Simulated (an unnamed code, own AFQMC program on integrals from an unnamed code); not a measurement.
# BN (triplet): quantum Monte Carlo beside coupled cluster at distance B1–N2 = 1.584 Å, 6-31G

How near does AFQMC come to the top of the ladder for BN (triplet)?

Computed with the unnamed code, Gaussian basis, and an in-house AFQMC program on its integrals; all values are calculated. Level: 6-31G, frozen cores.

Plan: Full CI; PBE (unrestricted); r2SCAN (unrestricted); PBE0 (unrestricted); B3LYP (unrestricted); wB97M-V (unrestricted); B2PLYP (unrestricted); CCSD(T) on UHF; Full CI in the symmetry of the determinant; Full CI; Full CI (quintet); CCSDT(Q) on UHF; CCSDTQ on UHF; Phaseless AFQMC, CISD trial on UHF; CCSD(T) on ROHF; Full CI; CCSDT(Q) on ROHF; CCSDTQ on ROHF; Phaseless AFQMC, CID trial on ROHF.

7 further runs of the same task are left out: 7 that didn't finish.

## Step 1: The geometry

The geometry derives from a PBE0/def2-TZVP stationary point (not a proven minimum). One bond is set to the value named and the two fragments are kept rigid.

2 atoms, charge 0, spin multiplicity 3.

Atoms are counted from 1 here; the program's logs count them from 0.

Bond lengths: B1–N2 1.584 Å.

## Step 2: Full CI

in.yaml reads:

```yaml
crystal:
  periodic: [false, false, false]
  atoms:
    - {symbol: B, position_ang: [0.000000, 0.000000, 0.000000]}
    - {symbol: N, position_ang: [0.000000, 0.000000, 1.584000]}
basis:
  gaussian: {orbitals: 6-31G}
magnetization: {spin_polarized: false, initial_magnetization: 2}
correlation: {method: fci, electrons: outside_noble_gas}
```

The run is started by

```bash
> dft run in.yaml --threads 1 --pin off --events-out ev --progress --plain --max-ram 16896MiB --backend cuda --devices 0, --max-vram 18GiB
```

Standard output, shortened:

```text
Functional definition: HF
  name "HF"
  cite "Fock, Z. Phys. 61, 126 (1930) doi:10.1007/BF01340294"
  parent pbe
[...]
405 factors; integrals over basis functions are off by at most 7.0e-8 eV
[...]
mean field -2147.86378828 eV, -78.9325383448 hartree, gradient 4.5e-6 eV, S^2 2.000000; 13 other end points of the search recorded, 0 dependent functions left out
[...]
determinant -2147.86378828 eV, -78.9325383448 hartree, with singles and doubles -2151.21347079 eV, -79.0556369066 hartree
determinant -2147.00165348 eV, -78.9008554754 hartree, with singles and doubles -2151.57260817 eV, -79.0688349621 hartree
determinant -2147.86378828 eV, -78.9325383448 hartree, with singles and doubles -2151.21333061 eV, -79.0556317552 hartree
determinant -2147.00165348 eV, -78.9008554754 hartree, with singles and doubles -2151.58017013 eV, -79.0691128590 hartree
2 core orbitals not correlated: weight in the atoms' cores, before any rotation towards them, 1.000 or more for the frozen orbitals, at most 0.000 for the correlated occupied ones
reference -2147.86378828 eV, -78.9325383448 hartree; 5, 3 occupied and 11, 13 virtual orbitals, 405 factors
state -2151.94406538 eV, -79.0824857627 hartree
2 core orbitals not correlated: weight in the atoms' cores, before any rotation towards them, 1.000 or more for the frozen orbitals, at most 0.000 for the correlated occupied ones
state -2151.94559634 eV, -79.0825420242 hartree
Total energy: -2151.94559634 eV, -79.0825420242 hartree
```

Run time: 90 s. Hardware: 1 × NVIDIA H100 80GB HBM3 with 1 thread of AMD EPYC 7R13 (Zen 3), shared host.

From the report: 827,904 determinants, symmetry B1.

## Step 3: PBE (unrestricted)

in.yaml reads:

```yaml
crystal:
  periodic: [false, false, false]
  atoms:
    - {symbol: B, position_ang: [0.000000, 0.000000, 0.000000]}
    - {symbol: N, position_ang: [0.000000, 0.000000, 1.584000]}
basis:
  gaussian: {orbitals: 6-31G}
magnetization: {spin_polarized: true, initial_magnetization: 2}
hamiltonian: {xc: {name: PBE}}
output: {orbitals: {seedname: orbitals}}
```

The run is started by

```bash
> dft run in.yaml --threads 1 --pin off --events-out ev --progress --plain --max-ram 5632MiB --backend cpu
```

Standard output:

```text
Functional definition: PBE
  name "PBE"
  cite "Perdew, Burke & Ernzerhof, Phys. Rev. Lett. 77, 3865 (1996) doi:10.1103/PhysRevLett.77.3865"
  parent pbe
  parameter kappa = 0.804
  parameter beta = 0.06672455060314922
  exchange = pbe_x(kappa = kappa, mu = beta*pi^2/3)
  correlation = pbe_c(beta = beta)
258 factors; integrals over basis functions are off by at most 1.2e-4 eV
mean field evaluation 1: about -2150.9033 eV, gradient 3.2e1 eV
mean field evaluation 2: about -2069.2665 eV, gradient 9.6e1 eV
mean field evaluation 4: about -2156.7163 eV, gradient 2.0e0 eV
mean field evaluation 8: about -2156.7444 eV, gradient 2.0e-2 eV
mean field evaluation 16: about -2156.7444 eV, gradient 5.9e-6 eV
mean field evaluation 32: about -2155.9730 eV, gradient 1.1e0 eV
mean field -2156.74444321 eV, -79.2588963941 hartree, gradient 5.9e-6 eV, S^2 2.003101; 6 other end points of the search recorded, 0 dependent functions left out
reference -2156.74446277 eV, -79.2588971128 hartree; 7, 5 occupied and 11, 13 virtual orbitals, 258 factors
Total energy: -2156.74446277 eV, -79.2588971128 hartree
```

Run time: 0.45 s. Hardware: 1 thread of AMD EPYC 7R13 (Zen 3), shared host.

From the report: ⟨S²⟩ of the determinant 2.003 (pure triplet: 2.00).

## Step 4: r2SCAN (unrestricted)

Changes to in.yaml since step 3:

```diff
@@ -8,3 +8,2 @@
 magnetization: {spin_polarized: true, initial_magnetization: 2}
-hamiltonian: {xc: {name: PBE}}
-output: {orbitals: {seedname: orbitals}}
+hamiltonian: {xc: {name: r2SCAN}}
```

The command is unchanged.

Standard output, shortened:

```text
Functional definition: r2SCAN
  name "r2SCAN"
  cite "Furness, Kaplan, Ning, Perdew & Sun, J. Phys. Chem. Lett. 11, 8208 (2020) doi:10.1021/acs.jpclett.0c02405"
  cite "Furness, Kaplan, Ning, Perdew & Sun, J. Phys. Chem. Lett. 11, 9248 (2020) doi:10.1021/acs.jpclett.0c03077"
  parent r2scan
[...]
258 factors; integrals over basis functions are off by at most 1.2e-4 eV
[...]
mean field -2158.20525560 eV, -79.3125802591 hartree, gradient 2.4e-5 eV, S^2 2.007742; 7 other end points of the search recorded, 0 dependent functions left out
reference -2158.20526061 eV, -79.3125804433 hartree; 7, 5 occupied and 11, 13 virtual orbitals, 258 factors
Total energy: -2158.20526061 eV, -79.3125804433 hartree
```

Wall time 1.1 s (1 thread of AMD EPYC 7R13 (Zen 3), shared host).

From the report: ⟨S²⟩ of the determinant 2.008 (pure triplet: 2.00).

## Step 5: PBE0 (unrestricted)

Changes to in.yaml since step 4:

```diff
@@ -8,2 +8,3 @@
 magnetization: {spin_polarized: true, initial_magnetization: 2}
-hamiltonian: {xc: {name: r2SCAN}}
+hamiltonian: {xc: {name: PBE0}}
+output: {orbitals: {seedname: orbitals}}
```

The command is unchanged.

Standard output, shortened:

```text
Functional definition: PBE0
  name "PBE0"
  cite "Adamo & Barone, J. Chem. Phys. 110, 6158 (1999) doi:10.1063/1.478522"
  cite "Perdew, Burke & Ernzerhof, Phys. Rev. Lett. 77, 3865 (1996) doi:10.1103/PhysRevLett.77.3865"
  parent pbe
[...]
258 factors; integrals over basis functions are off by at most 1.2e-4 eV
[...]
mean field -2156.56033184 eV, -79.2521304259 hartree, gradient 4.9e-6 eV, S^2 2.010600; 3 other end points of the search recorded, 0 dependent functions left out
reference -2156.56034642 eV, -79.2521309617 hartree; 7, 5 occupied and 11, 13 virtual orbitals, 258 factors
Total energy: -2156.56034642 eV, -79.2521309617 hartree
```

Wall time 0.33 s (1 thread of AMD EPYC 7R13 (Zen 3), shared host).

From the report: ⟨S²⟩ of the determinant 2.011 (pure triplet: 2.00).

## Step 6: B3LYP (unrestricted)

Changes to in.yaml since step 5:

```diff
@@ -8,3 +8,2 @@
 magnetization: {spin_polarized: true, initial_magnetization: 2}
-hamiltonian: {xc: {name: PBE0}}
-output: {orbitals: {seedname: orbitals}}
+hamiltonian: {xc: {name: B3LYP}}
```

Launched as before.

Standard output, shortened:

```text
Functional definition: B3LYP
  name "B3LYP"
  cite "Stephens, Devlin, Chabalowski & Frisch, J. Phys. Chem. 98, 11623 (1994) doi:10.1021/j100096a001"
  cite "Becke, Phys. Rev. A 38, 3098 (1988) doi:10.1103/PhysRevA.38.3098"
  cite "Lee, Yang & Parr, Phys. Rev. B 37, 785 (1988) doi:10.1103/PhysRevB.37.785"
  cite "Vosko, Wilk & Nusair, Can. J. Phys. 58, 1200 (1980) doi:10.1139/p80-159"
[...]
258 factors; integrals over basis functions are off by at most 1.2e-4 eV
[...]
mean field -2159.47309765 eV, -79.3591725950 hartree, gradient 9.4e-6 eV, S^2 2.010838; 1 other end points of the search recorded, 0 dependent functions left out
reference -2159.47325028 eV, -79.3591782044 hartree; 7, 5 occupied and 11, 13 virtual orbitals, 258 factors
Total energy: -2159.47325028 eV, -79.3591782044 hartree
```

Wall time 0.3 s (1 thread of AMD EPYC 7R13 (Zen 3), shared host).

From the report: ⟨S²⟩ of the determinant 2.011 (pure triplet: 2.00).

## Step 7: wB97M-V (unrestricted)

Changes to in.yaml since step 6:

```diff
@@ -8,2 +8,3 @@
 magnetization: {spin_polarized: true, initial_magnetization: 2}
-hamiltonian: {xc: {name: B3LYP}}
+hamiltonian: {xc: {name: wB97M-V}}
+output: {orbitals: {seedname: orbitals}}
```

The command is unchanged.

Standard output, shortened:

```text
Functional definition: wB97M-V
  name "wB97M-V"
  cite "Mardirossian & Head-Gordon, J. Chem. Phys. 144, 214110 (2016) doi:10.1063/1.4952647"
  cite "Becke, J. Chem. Phys. 107, 8554 (1997) doi:10.1063/1.475007"
  cite "Vydrov & Van Voorhis, J. Chem. Phys. 133, 244103 (2010) doi:10.1063/1.3521275"
  # Of w^i u^j: cxij and so on, Table III.
[...]
  gx(w, u) = 1 - cx + cx01*u + cx10*w
  gss(w, u) = css00 + css04*u^4 + css10*w + css20*w^2 + css43*w^4*u^3
  gos(w, u) = cos00 + cos10*w + (cos20 + cos21*u)*w^2 + (cos60 + cos61*u)*w^6
[...]
      + integral(e_c_pw_mod_opposite_spin*gos(b97_w_opposite, b97_u_opposite)) + vv10(b, c)
258 factors; integrals over basis functions are off by at most 1.2e-4 eV
78 factors; integrals over basis functions are off by at most 1.0e-5 eV
[...]
mean field -2158.50342483 eV, -79.3235377763 hartree, gradient 2.9e-6 eV, S^2 2.009591; 1 other end points of the search recorded, 0 dependent functions left out
reference -2158.50344456 eV, -79.3235385015 hartree; 7, 5 occupied and 11, 13 virtual orbitals, 258 factors
Total energy: -2158.50344456 eV, -79.3235385015 hartree
```

Wall time 0.93 s (1 thread of AMD EPYC 7R13 (Zen 3), shared host).

From the report: ⟨S²⟩ of the determinant 2.010 (pure triplet: 2.00).

## Step 8: B2PLYP (unrestricted)

Changes to in.yaml since step 7:

```diff
@@ -8,3 +8,3 @@
 magnetization: {spin_polarized: true, initial_magnetization: 2}
-hamiltonian: {xc: {name: wB97M-V}}
-output: {orbitals: {seedname: orbitals}}
+hamiltonian: {xc: {name: B2PLYP}}
+correlation: {electrons: outside_noble_gas}
```

Launched as before.

Standard output, shortened:

```text
Functional definition: B2PLYP
  name "B2PLYP"
  cite "Grimme, J. Chem. Phys. 124, 034108 (2006) doi:10.1063/1.2148954"
  cite "Becke, Phys. Rev. A 38, 3098 (1988) doi:10.1103/PhysRevA.38.3098"
  cite "Lee, Yang & Parr, Phys. Rev. B 37, 785 (1988) doi:10.1103/PhysRevB.37.785"
[...]
258 factors; integrals over basis functions are off by at most 1.2e-4 eV
[...]
mean field -2155.44276801 eV, -79.2110607126 hartree, gradient 2.0e-6 eV, S^2 2.217930; 7 other end points of the search recorded, 0 dependent functions left out
2 core orbitals not correlated: weight in the atoms' cores, before any rotation towards them, 1.000 or more for the frozen orbitals, at most 0.000 for the correlated occupied ones
reference -2155.44286701 eV, -79.2110643510 hartree; 5, 3 occupied and 11, 13 virtual orbitals, 258 factors
second order -3.54795929 eV of doubles, -0.00000000 eV of singles
Total energy: -2156.40081602 eV, -79.2462683277 hartree
```

Run time: 0.84 s. Hardware: 1 thread of AMD EPYC 7R13 (Zen 3), shared host.

From the report: ⟨S²⟩ of the determinant 2.218 (pure triplet: 2.00).

## Step 9: CCSD(T) on UHF

Changes to in.yaml since step 8:

```diff
@@ -8,3 +8,2 @@
 magnetization: {spin_polarized: true, initial_magnetization: 2}
-hamiltonian: {xc: {name: B2PLYP}}
-correlation: {electrons: outside_noble_gas}
+correlation: {method: ccsd_t, electrons: outside_noble_gas, hamiltonian_folder: ham}
```

The run is started by

```bash
> dft run in.yaml --threads 1 --pin off --events-out ev --progress --plain --max-ram 16896MiB --backend cuda --devices 0, --max-vram 18GiB
```

Standard output, shortened:

```text
Functional definition: HF
  name "HF"
  cite "Fock, Z. Phys. 61, 126 (1930) doi:10.1007/BF01340294"
  parent pbe
[...]
258 factors; integrals over basis functions are off by at most 1.2e-4 eV
[...]
mean field -2148.14030712 eV, -78.9427002250 hartree, gradient 4.2e-6 eV, S^2 2.377603; 17 other end points of the search recorded, 0 dependent functions left out
determinant -2148.14030712 eV, -78.9427002250 hartree, with singles and doubles -2151.29162800 eV, -79.0585091313 hartree
determinant -2147.95910287 eV, -78.9360410916 hartree, with singles and doubles -2151.21592256 eV, -79.0557270076 hartree
determinant -2147.46805989 eV, -78.9179955949 hartree, with singles and doubles -2151.57594285 eV, -79.0689575090 hartree
determinant -2147.27583117 eV, -78.9109313197 hartree, with singles and doubles -2151.54470388 eV, -79.0678094983 hartree
[...]
determinant -2147.46805989 eV, -78.9179955949 hartree, with singles and doubles -2151.60998603 eV, -79.0702085731 hartree
determinant -2147.27583117 eV, -78.9109313197 hartree, with singles and doubles -2151.61957593 eV, -79.0705609953 hartree
determinant -2147.16252791 eV, -78.9067675017 hartree, with singles and doubles -2151.60325390 eV, -79.0699611719 hartree
2 core orbitals not correlated: weight in the atoms' cores, before any rotation towards them, 1.000 or more for the frozen orbitals, at most 0.000 for the correlated occupied ones
reference -2147.27583117 eV, -78.9109313197 hartree; 5, 3 occupied and 11, 13 virtual orbitals, 258 factors
second order -2.89240716 eV of doubles, -0.00000000 eV of singles
cycle   1  -4.34374214 eV  change    2.6e-6 eV  update   4.0e-6
cycle   2  -4.34374042 eV  change    1.7e-6 eV  update   3.1e-6
perturbative correction -0.20958723 eV, -0.0077021886 hartree
WARN: the results are in doubt because among natural orbitals full CI differs from the method by -0.087 eV
Total energy: -2151.82915882 eV, -79.0782630245 hartree
In doubt: among natural orbitals full CI differs from the method by -0.087 eV
```

It took 56 s on 1 × NVIDIA H100 80GB HBM3 with 1 thread of AMD EPYC 7R13 (Zen 3), shared host.

From the report: ⟨S²⟩ of the determinant 2.540 (pure triplet: 2.00); correlation -4.5533 eV; T1 0.135; largest double amplitude 0.20. The determinant is far from a pure spin state, so its energy mixes those of several spin states (harmless only where they are near-degenerate, as at dissociation). Mind the lines of doubt at the end of the log.

This run also writes the integrals to the folder ham.

## Step 10: Full CI in the symmetry of the determinant

in.yaml reads:

```yaml
crystal:
  periodic: [false, false, false]
  atoms:
    - {symbol: B, position_ang: [0.000000, 0.000000, 0.000000]}
    - {symbol: N, position_ang: [0.000000, 0.000000, 1.584000]}
basis:
  gaussian: {orbitals: 6-31G, occupation: {up: {"A1": 5, "B1": 1, "B2": 1}, down: {"A1": 4, "B1": 1}}}
magnetization: {spin_polarized: false, initial_magnetization: 2}
correlation: {method: fci, electrons: outside_noble_gas}
```

Same command.

Standard output, shortened:

```text
Functional definition: HF
  name "HF"
  cite "Fock, Z. Phys. 61, 126 (1930) doi:10.1007/BF01340294"
  parent pbe
[...]
405 factors; integrals over basis functions are off by at most 7.0e-8 eV
[...]
mean field -2147.00165348 eV, -78.9008554754 hartree, gradient 2.0e-6 eV, S^2 2.000000; 0 other end points of the search recorded, 0 dependent functions left out
[...]
2 core orbitals not correlated: weight in the atoms' cores, before any rotation towards them, 1.000 or more for the frozen orbitals, at most 0.000 for the correlated occupied ones
reference -2147.00165348 eV, -78.9008554754 hartree; 5, 3 occupied and 11, 13 virtual orbitals, 405 factors
state -2151.94559633 eV, -79.0825420241 hartree
Total energy: -2151.94559633 eV, -79.0825420241 hartree
```

Run time: 17 s. Hardware: 1 × NVIDIA H100 80GB HBM3 with 1 thread of AMD EPYC 7R13 (Zen 3), shared host.

From the report: 827,904 determinants, symmetry B2.

## Step 11: Full CI

in.yaml reads:

```yaml
hamiltonian:
  integrals:
    folder: ../ham
correlation: {method: fci}
```

Launched as before.

Standard output:

```text
Functional definition: HF
  name "HF"
  cite "Fock, Z. Phys. 61, 126 (1930) doi:10.1007/BF01340294"
  parent pbe
  exchange = exact_x
  correlation = 0
reference -2147.27583117 eV, -78.9109313197 hartree; 5, 3 occupied and 11, 13 virtual orbitals, 258 factors
state -2151.94543578 eV, -79.0825361240 hartree
Total energy: -2151.94543578 eV, -79.0825361240 hartree
```

Wall time 37 s (1 × NVIDIA H100 80GB HBM3 with 1 thread of AMD EPYC 7R13 (Zen 3), shared host).

From the report: 611,520 determinants.

## Step 12: Full CI (quintet)

in.yaml reads:

```yaml
crystal:
  periodic: [false, false, false]
  atoms:
    - {symbol: B, position_ang: [0.000000, 0.000000, 0.000000]}
    - {symbol: N, position_ang: [0.000000, 0.000000, 1.584000]}
basis:
  gaussian: {orbitals: 6-31G}
magnetization: {spin_polarized: false, initial_magnetization: 4}
correlation: {method: fci, electrons: outside_noble_gas}
```

The command is unchanged.

Standard output:

```text
Functional definition: HF
  name "HF"
  cite "Fock, Z. Phys. 61, 126 (1930) doi:10.1007/BF01340294"
  parent pbe
  exchange = exact_x
  correlation = 0
405 factors; integrals over basis functions are off by at most 7.0e-8 eV
mean field evaluation 1: about -2145.0902 eV, gradient 1.1e1 eV
mean field evaluation 2: about -2145.0923 eV, gradient 1.1e1 eV
mean field evaluation 4: about -2146.4381 eV, gradient 2.8e0 eV
mean field evaluation 8: about -2146.6431 eV, gradient 9.9e-2 eV
mean field evaluation 16: about -2146.6434 eV, gradient 2.5e-2 eV
mean field -2146.64337349 eV, -78.8876889285 hartree, gradient 9.1e-6 eV, S^2 6.000000; 2 other end points of the search recorded, 0 dependent functions left out
mean field evaluation 32: about -2146.7575 eV, gradient 2.4e-4 eV
2 core orbitals not correlated: weight in the atoms' cores, before any rotation towards them, 1.000 or more for the frozen orbitals, at most 0.000 for the correlated occupied ones
reference -2146.64337349 eV, -78.8876889285 hartree; 6, 2 occupied and 10, 14 virtual orbitals, 405 factors
state -2149.23482869 eV, -78.9829231506 hartree
Total energy: -2149.23482869 eV, -78.9829231506 hartree
```

It took 20 s on 1 × NVIDIA H100 80GB HBM3 with 1 thread of AMD EPYC 7R13 (Zen 3), shared host.

From the report: 240,128 determinants, symmetry B2.

## Step 13: CCSDT(Q) on UHF

in.yaml reads:

```yaml
crystal:
  periodic: [false, false, false]
  atoms:
    - {symbol: B, position_ang: [0.000000, 0.000000, 0.000000]}
    - {symbol: N, position_ang: [0.000000, 0.000000, 1.584000]}
basis:
  gaussian: {orbitals: 6-31G}
magnetization: {spin_polarized: true, initial_magnetization: 2}
correlation: {method: ccsdt_q, electrons: outside_noble_gas}
```

Launched as before.

Standard output, shortened:

```text
Functional definition: HF
  name "HF"
  cite "Fock, Z. Phys. 61, 126 (1930) doi:10.1007/BF01340294"
  parent pbe
[...]
405 factors; integrals over basis functions are off by at most 7.0e-8 eV
[...]
mean field -2148.14033100 eV, -78.9427011024 hartree, gradient 4.6e-6 eV, S^2 2.377610; 17 other end points of the search recorded, 0 dependent functions left out
determinant -2148.14033100 eV, -78.9427011024 hartree, with singles and doubles -2151.29165925 eV, -79.0585102797 hartree
determinant -2147.95911494 eV, -78.9360415352 hartree, with singles and doubles -2151.21594248 eV, -79.0557277397 hartree
determinant -2147.46809764 eV, -78.9179969823 hartree, with singles and doubles -2151.57599992 eV, -79.0689596064 hartree
determinant -2147.27589728 eV, -78.9109337491 hartree, with singles and doubles -2151.54476214 eV, -79.0678116391 hartree
[...]
determinant -2147.95911494 eV, -78.9360415352 hartree, with singles and doubles -2151.21580376 eV, -79.0557226419 hartree
determinant -2147.46809764 eV, -78.9179969823 hartree, with singles and doubles -2151.61004300 eV, -79.0702106667 hartree
determinant -2147.27589728 eV, -78.9109337491 hartree, with singles and doubles -2151.61963277 eV, -79.0705630842 hartree
determinant -2147.16259106 eV, -78.9067698223 hartree, with singles and doubles -2151.60330840 eV, -79.0699631747 hartree
2 core orbitals not correlated: weight in the atoms' cores, before any rotation towards them, 1.000 or more for the frozen orbitals, at most 0.000 for the correlated occupied ones
reference -2147.27589728 eV, -78.9109337491 hartree; 5, 3 occupied and 11, 13 virtual orbitals, 405 factors
second order -2.89243269 eV of doubles, -0.00000000 eV of singles
cycle   1  -3.13978580 eV  change   -2.5e-1 eV  update   1.3e-1
[...]
cycle  28  -4.65444282 eV  change    3.7e-8 eV  update   1.6e-7
perturbative correction -0.05506387 eV, -0.0020235600 hartree
Total energy: -2151.98540397 eV, -79.0840049276 hartree
```

Run time: 53 s. Hardware: 1 × NVIDIA H100 80GB HBM3 with 1 thread of AMD EPYC 7R13 (Zen 3), shared host.

From the report: ⟨S²⟩ of the determinant 2.540 (pure triplet: 2.00); correlation -4.7095 eV; T1 0.144; largest double amplitude 0.23. The determinant is far from a pure spin state, so its energy mixes those of several spin states (harmless only where they are near-degenerate, as at dissociation).

[end of part 1 of 2]
